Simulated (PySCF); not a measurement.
C3H4, charge -1, doublet, at the geometry of the source list (a state made from the parent by changing its charge; the spin is typed, not shown lowest); R2SCAN/def2-SVP run with PySCF.

Here is a job for PySCF.
```python
from pyscf import gto, scf, dft

mol = gto.Mole()
mol.atom = '''
    C    -0.939000   -0.092000   -0.124900
    C     0.487000    0.047700    0.064800
    C     1.667400    0.163400    0.221800
    H    -1.148200   -0.967600   -0.739100
    H    -1.336300    0.792900   -0.621700
    H    -1.432600   -0.209000    0.839600
    H     2.701700    0.264700    0.359400
'''
mol.basis = 'def2-svp'
mol.charge = -1
mol.spin = 1
mol.verbose = 4
mol.build()

mf = dft.UKS(mol)
mf.xc = 'r2scan'
mf.level_shift = 0.5
mf.max_cycle = 100
mf.kernel()
```

Write the output that PySCF gives for this input, abridged.


```
PySCF version 2.14.0

[INPUT] verbose = 4
[INPUT] num. atoms = 7
[INPUT] num. electrons = 23
[INPUT] charge = -1
[INPUT] spin (= nelec alpha-beta = 2S) = 1
[INPUT] symmetry False subgroup None
[INPUT] Mole.unit = angstrom
[INPUT] Symbol           X                Y                Z      unit          X                Y                Z       unit  Magmom
[INPUT]  1 C     -0.939000000000  -0.092000000000  -0.124900000000 AA   -1.774452830967  -0.173854803460  -0.236026792958 Bohr   0.0
[INPUT]  2 C      0.487000000000   0.047700000000   0.064800000000 AA    0.920296622663   0.090139936142   0.122454252872 Bohr   0.0
[INPUT]  3 C      1.667400000000   0.163400000000   0.221800000000 AA    3.150929340100   0.308781248754   0.419141254429 Bohr   0.0
[INPUT]  4 H     -1.148200000000  -0.967600000000  -0.739100000000 AA   -2.169783536226  -1.828498998129  -1.396696578666 Bohr   0.0
[INPUT]  5 H     -1.336300000000   0.792900000000  -0.621700000000 AA   -2.525241020256   1.498363844168  -1.174842731642 Bohr   0.0
[INPUT]  6 H     -1.432600000000  -0.209000000000   0.839600000000 AA   -2.707221646052  -0.394952760034   1.586614054185 Bohr   0.0
[INPUT]  7 H      2.701700000000   0.264700000000   0.359400000000 AA    5.105473070737   0.500210505172   0.679167569169 Bohr   0.0

nuclear repulsion = 59.1917797238149
number of shells = 30
number of NR pGTOs = 100
number of NR cGTOs = 62
basis = def2-svp
ecp = {}

******** <class 'pyscf.dft.uks.UKS'> ********
method = UKS
initial guess = minao
damping factor = 0
level_shift factor = 0.5
DIIS = <class 'pyscf.scf.diis.CDIIS'>
diis_start_cycle = 1
diis_space = 8
diis_damp = 0
SCF conv_tol = 1e-09
SCF conv_tol_grad = None
SCF max_cycles = 100
direct_scf = True
direct_scf_tol = 1e-13
number electrons alpha = 12  beta = 11
XC library pyscf.dft.libxc version 7.1.2
    S. Lehtola, C. Steigemann, M. J. T. Oliveira, and M. A. L. Marques,  SoftwareX 7, 1–5 (2018)
XC functionals = r2scan
    J. W. Furness, A. D. Kaplan, J. Ning, J. P. Perdew, and J. Sun,  J. Phys. Chem. Lett. 11, 8208–8215 (2020)
    J. W. Furness, A. D. Kaplan, J. Ning, J. P. Perdew, and J. Sun,  J. Phys. Chem. Lett. 11, 9248–9248 (2020)
    J. W. Furness, A. D. Kaplan, J. Ning, J. P. Perdew, and J. Sun,  J. Phys. Chem. Lett. 11, 8208–8215 (2020)
    J. W. Furness, A. D. Kaplan, J. Ning, J. P. Perdew, and J. Sun,  J. Phys. Chem. Lett. 11, 9248–9248 (2020)
radial grids:
    Treutler-Ahlrichs [JCP 102, 346 (1995); DOI:10.1063/1.469408] (M4) radial grids

becke partition: Becke, JCP 88, 2547 (1988); DOI:10.1063/1.454033
pruning grids: <function nwchem_prune>
grids dens level: 3
symmetrized grids: False
atomic radii adjust function: <function treutler_atomic_radii_adjust>
small_rho_cutoff = 0
Set gradient conv threshold to 3.16228e-05
tot grids = 81592
init E= -116.624338215036

cycle= 1 E= -116.238543970673  delta_E= 0.386  |g|= 0.384  |ddm|= 2.27
cycle= 2 E= -116.325391246508  delta_E= -0.0868  |g|= 0.164  |ddm|= 0.862
cycle= 3 E= -116.339229269744  delta_E= -0.0138  |g|= 0.0634  |ddm|= 0.348
cycle= 4 E= -116.342523152952  delta_E= -0.00329  |g|= 0.0304  |ddm|= 0.23
cycle= 5 E= -116.343915522391  delta_E= -0.00139  |g|= 0.0188  |ddm|= 0.205
cycle= 6 E= -116.344821075916  delta_E= -0.000906  |g|= 0.0151  |ddm|= 0.19
cycle= 7 E= -116.345506700059  delta_E= -0.000686  |g|= 0.0126  |ddm|= 0.174
cycle= 8 E= -116.346012849482  delta_E= -0.000506  |g|= 0.012  |ddm|= 0.165
cycle= 9 E= -116.346386680691  delta_E= -0.000374  |g|= 0.0111  |ddm|= 0.14
cycle= 10 E= -116.346615789038  delta_E= -0.000229  |g|= 0.013  |ddm|= 0.121
cycle= 11 E= -116.346817059769  delta_E= -0.000201  |g|= 0.0124  |ddm|= 0.105
cycle= 12 E= -116.346982056959  delta_E= -0.000165  |g|= 0.011  |ddm|= 0.0924
cycle= 13 E= -116.347103692814  delta_E= -0.000122  |g|= 0.0103  |ddm|= 0.0878
cycle= 14 E= -116.347201407981  delta_E= -9.77e-05  |g|= 0.00949  |ddm|= 0.0798
cycle= 15 E= -116.34728225555  delta_E= -8.08e-05  |g|= 0.00851  |ddm|= 0.0747
cycle= 16 E= -116.347351666001  delta_E= -6.94e-05  |g|= 0.00752  |ddm|= 0.0725
cycle= 17 E= -116.347409316065  delta_E= -5.77e-05  |g|= 0.0069  |ddm|= 0.0721
cycle= 18 E= -116.347459159071  delta_E= -4.98e-05  |g|= 0.00658  |ddm|= 0.0739
cycle= 19 E= -116.347508904921  delta_E= -4.97e-05  |g|= 0.00576  |ddm|= 0.0703
cycle= 20 E= -116.347555588444  delta_E= -4.67e-05  |g|= 0.0049  |ddm|= 0.068
cycle= 21 E= -116.347599069239  delta_E= -4.35e-05  |g|= 0.0042  |ddm|= 0.0679
cycle= 22 E= -116.347639630781  delta_E= -4.06e-05  |g|= 0.0038  |ddm|= 0.0683
cycle= 23 E= -116.347678824777  delta_E= -3.92e-05  |g|= 0.00343  |ddm|= 0.067
cycle= 24 E= -116.347718447721  delta_E= -3.96e-05  |g|= 0.00325  |ddm|= 0.0709
cycle= 25 E= -116.347757112686  delta_E= -3.87e-05  |g|= 0.00335  |ddm|= 0.071
cycle= 26 E= -116.347793695617  delta_E= -3.66e-05  |g|= 0.00377  |ddm|= 0.0696
cycle= 27 E= -116.347831281931  delta_E= -3.76e-05  |g|= 0.00418  |ddm|= 0.0714
cycle= 28 E= -116.347868399527  delta_E= -3.71e-05  |g|= 0.00472  |ddm|= 0.0717
cycle= 29 E= -116.347901388629  delta_E= -3.3e-05  |g|= 0.00557  |ddm|= 0.0691
cycle= 30 E= -116.347932079955  delta_E= -3.07e-05  |g|= 0.0065  |ddm|= 0.0685
cycle= 31 E= -116.34796486551  delta_E= -3.28e-05  |g|= 0.00723  |ddm|= 0.0699
cycle= 32 E= -116.347999818781  delta_E= -3.5e-05  |g|= 0.00783  |ddm|= 0.0716
cycle= 33 E= -116.34803550475  delta_E= -3.57e-05  |g|= 0.00839  |ddm|= 0.0717
cycle= 34 E= -116.348076575326  delta_E= -4.11e-05  |g|= 0.00867  |ddm|= 0.0741
cycle= 35 E= -116.34810867947  delta_E= -3.21e-05  |g|= 0.00949  |ddm|= 0.0713
cycle= 36 E= -116.348142524081  delta_E= -3.38e-05  |g|= 0.0103  |ddm|= 0.0749
cycle= 37 E= -116.348162880855  delta_E= -2.04e-05  |g|= 0.0116  |ddm|= 0.0715
cycle= 38 E= -116.348183106895  delta_E= -2.02e-05  |g|= 0.0127  |ddm|= 0.0711
cycle= 39 E= -116.348187005294  delta_E= -3.9e-06  |g|= 0.0143  |ddm|= 0.0663
cycle= 40 E= -116.348184598725  delta_E= 2.41e-06  |g|= 0.0159  |ddm|= 0.063
cycle= 41 E= -116.348221127252  delta_E= -3.65e-05  |g|= 0.0161  |ddm|= 0.0724
cycle= 42 E= -116.348359851383  delta_E= -0.000139  |g|= 0.0128  |ddm|= 0.0999
cycle= 43 E= -116.34842418994  delta_E= -6.43e-05  |g|= 0.0127  |ddm|= 0.0918
cycle= 44 E= -116.348458144371  delta_E= -3.4e-05  |g|= 0.0138  |ddm|= 0.086
cycle= 45 E= -116.348495983177  delta_E= -3.78e-05  |g|= 0.0146  |ddm|= 0.0868
cycle= 46 E= -116.348529231177  delta_E= -3.32e-05  |g|= 0.0156  |ddm|= 0.0853
cycle= 47 E= -116.348537850378  delta_E= -8.62e-06  |g|= 0.0171  |ddm|= 0.0774
cycle= 48 E= -116.348577615281  delta_E= -3.98e-05  |g|= 0.0173  |ddm|= 0.0795
cycle= 49 E= -116.348600400805  delta_E= -2.28e-05  |g|= 0.0182  |ddm|= 0.0778
cycle= 50 E= -116.348627858642  delta_E= -2.75e-05  |g|= 0.0189  |ddm|= 0.0793
cycle= 51 E= -116.348684722215  delta_E= -5.69e-05  |g|= 0.0187  |ddm|= 0.0834
cycle= 52 E= -116.348706034071  delta_E= -2.13e-05  |g|= 0.0197  |ddm|= 0.081
cycle= 53 E= -116.348742351169  delta_E= -3.63e-05  |g|= 0.0206  |ddm|= 0.0941
cycle= 54 E= -116.348835419085  delta_E= -9.31e-05  |g|= 0.0197  |ddm|= 0.101
cycle= 55 E= -116.348901341823  delta_E= -6.59e-05  |g|= 0.0198  |ddm|=  0.1
cycle= 56 E= -116.348987959239  delta_E= -8.66e-05  |g|= 0.0193  |ddm|= 0.104
cycle= 57 E= -116.349118019097  delta_E= -0.00013  |g|= 0.0175  |ddm|= 0.116
cycle= 58 E= -116.349351668926  delta_E= -0.000234  |g|= 0.0118  |ddm|= 0.142
cycle= 59 E= -116.34943574327  delta_E= -8.41e-05  |g|= 0.0118  |ddm|= 0.112
cycle= 60 E= -116.349624858551  delta_E= -0.000189  |g|= 0.0067  |ddm|= 0.152
cycle= 61 E= -116.349733075837  delta_E= -0.000108  |g|= 0.00576  |ddm|= 0.134
cycle= 62 E= -116.349828421932  delta_E= -9.53e-05  |g|= 0.00563  |ddm|= 0.135
cycle= 63 E= -116.349930349798  delta_E= -0.000102  |g|= 0.00507  |ddm|= 0.143
cycle= 64 E= -116.350027039441  delta_E= -9.67e-05  |g|= 0.0048  |ddm|= 0.145
cycle= 65 E= -116.350119201295  delta_E= -9.22e-05  |g|= 0.00483  |ddm|= 0.144
cycle= 66 E= -116.350206597024  delta_E= -8.74e-05  |g|= 0.00501  |ddm|= 0.145
cycle= 67 E= -116.350288800344  delta_E= -8.22e-05  |g|= 0.00462  |ddm|= 0.135
cycle= 68 E= -116.350366719259  delta_E= -7.79e-05  |g|= 0.00451  |ddm|= 0.136
cycle= 69 E= -116.350439994995  delta_E= -7.33e-05  |g|= 0.00523  |ddm|= 0.14
cycle= 70 E= -116.350499942194  delta_E= -5.99e-05  |g|= 0.00723  |ddm|= 0.145
cycle= 71 E= -116.350566979285  delta_E= -6.7e-05  |g|= 0.00736  |ddm|= 0.136
cycle= 72 E= -116.35063322027  delta_E= -6.62e-05  |g|= 0.00711  |ddm|= 0.131
cycle= 73 E= -116.350698083172  delta_E= -6.49e-05  |g|= 0.00664  |ddm|= 0.128
cycle= 74 E= -116.350747217176  delta_E= -4.91e-05  |g|= 0.0076  |ddm|= 0.128
cycle= 75 E= -116.35079956535  delta_E= -5.23e-05  |g|= 0.00776  |ddm|= 0.125
cycle= 76 E= -116.350861699977  delta_E= -6.21e-05  |g|= 0.00644  |ddm|= 0.115
cycle= 77 E= -116.3509155766  delta_E= -5.39e-05  |g|= 0.00553  |ddm|= 0.114
cycle= 78 E= -116.350934050045  delta_E= -1.85e-05  |g|= 0.0085  |ddm|= 0.118
cycle= 79 E= -116.35095465514  delta_E= -2.06e-05  |g|= 0.0101  |ddm|= 0.113
cycle= 80 E= -116.350979510033  delta_E= -2.49e-05  |g|= 0.0109  |ddm|= 0.109
cycle= 81 E= -116.351014331711  delta_E= -3.48e-05  |g|= 0.0108  |ddm|= 0.104
cycle= 82 E= -116.35104622479  delta_E= -3.19e-05  |g|= 0.011  |ddm|= 0.105
cycle= 83 E= -116.351099561537  delta_E= -5.33e-05  |g|= 0.00937  |ddm|= 0.0997
cycle= 84 E= -116.351136831141  delta_E= -3.73e-05  |g|= 0.00879  |ddm|= 0.0981
cycle= 85 E= -116.351182005845  delta_E= -4.52e-05  |g|= 0.00725  |ddm|= 0.0938
cycle= 86 E= -116.351228897272  delta_E= -4.69e-05  |g|= 0.00492  |ddm|= 0.0926
cycle= 87 E= -116.351259584766  delta_E= -3.07e-05  |g|= 0.00408  |ddm|= 0.0872
cycle= 88 E= -116.351278754319  delta_E= -1.92e-05  |g|= 0.00495  |ddm|= 0.086
cycle= 89 E= -116.351306918744  delta_E= -2.82e-05  |g|= 0.00378  |ddm|= 0.0818
cycle= 90 E= -116.351315347103  delta_E= -8.43e-06  |g|= 0.00567  |ddm|= 0.0781
cycle= 91 E= -116.351325416777  delta_E= -1.01e-05  |g|= 0.00669  |ddm|= 0.0771
cycle= 92 E= -116.351326501929  delta_E= -1.09e-06  |g|= 0.00833  |ddm|= 0.0797
cycle= 93 E= -116.351340565616  delta_E= -1.41e-05  |g|= 0.00849  |ddm|= 0.0746
cycle= 94 E= -116.351362125106  delta_E= -2.16e-05  |g|= 0.00792  |ddm|= 0.0705
cycle= 95 E= -116.351392721464  delta_E= -3.06e-05  |g|= 0.00629  |ddm|= 0.0662
cycle= 96 E= -116.351431712304  delta_E= -3.9e-05  |g|= 0.00244  |ddm|= 0.0716
cycle= 97 E= -116.351438673597  delta_E= -6.96e-06  |g|= 0.00461  |ddm|= 0.0822
cycle= 98 E= -116.351415971254  delta_E= 2.27e-05  |g|= 0.00906  |ddm|= 0.0947
cycle= 99 E= -116.351451164444  delta_E= -3.52e-05  |g|= 0.00683  |ddm|= 0.0709
cycle= 100 E= -116.351469535801  delta_E= -1.84e-05  |g|= 0.00628  |ddm|= 0.0741
SCF not converged.
SCF energy = -116.351469535801 after 100 cycles  <S^2> = 0.75321047  2S+1 = 2.0032079
```

Convergence was not reached.
